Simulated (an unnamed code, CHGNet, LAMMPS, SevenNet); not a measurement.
## Surface energy (computed: mean of the (100), (110) and (111) faces) of fcc Ir: levels of theory against measurement

Reference value: 3 J/m² (measured, 0 K, average face, approximate extrapolation to 0 K; as tabulated in Mehl and Papaconstantopoulos (1996), arXiv:mtrl-th/9602003).

```csv
level (code),value (J/m²),difference (%)
MEAM library.meam-Ir (LAMMPS),2.93,-2.3
Morse jacobson2022 (LAMMPS),6.07,+102
CHGNet 0.3.0,1.85,-38
SevenNet-l3i5,2.63,-12.3
LDA (unnamed code),3.30,+10.0
PBE (unnamed code),2.70,-10.0
PBEsol (unnamed code),3.13,+4.3
r²SCAN (unnamed code),2.96,-1.3
HSE06 (unnamed code),3.14,+4.7
```

Once the reference is moved by up to 6.7 % (a margin picked here for doubts on the reference and the settings, and for temperature and zero-point motion) and values within 1.7 % count as equal, the nearest can be r²SCAN (-1.3 %), MEAM library.meam-Ir (-2.3 %), PBEsol (+4.3 %), HSE06 (+4.7 %), LDA (+10.0 %) or PBE (-10.0 %). Of all levels in the table, Morse jacobson2022 (+102 %) misses by most. Within 20 %: MEAM library.meam-Ir, SevenNet-l3i5, LDA, PBE, PBEsol, r²SCAN, HSE06.

Density-functional levels without +SOC have no spin–orbit coupling. Computed faces are unreconstructed. HSE06: exact exchange on metals is sensitive to the k mesh and can open a false gap. HSE06: the run warned that the count of filled bands differs between k points. Values are at the level's own equilibrium cell; HSE06 at the r²SCAN cell. The unnamed code's density-functional and Hartree–Fock values are scalar-relativistic unless marked +SOC, with PAW data made under PBE.

Empirical potentials (MEAM library.meam-Ir, Morse jacobson2022) are fitted to chosen data: where that held the value shown, agreement is built in, and what lay outside the fit can be far off. Machine-learned potentials (CHGNet 0.3.0, SevenNet-l3i5) are trained on DFT data, chiefly for bulk crystals: surfaces test them beyond that data.

Differences are worked out from the printed values.

The unnamed code is an electronic-structure program.
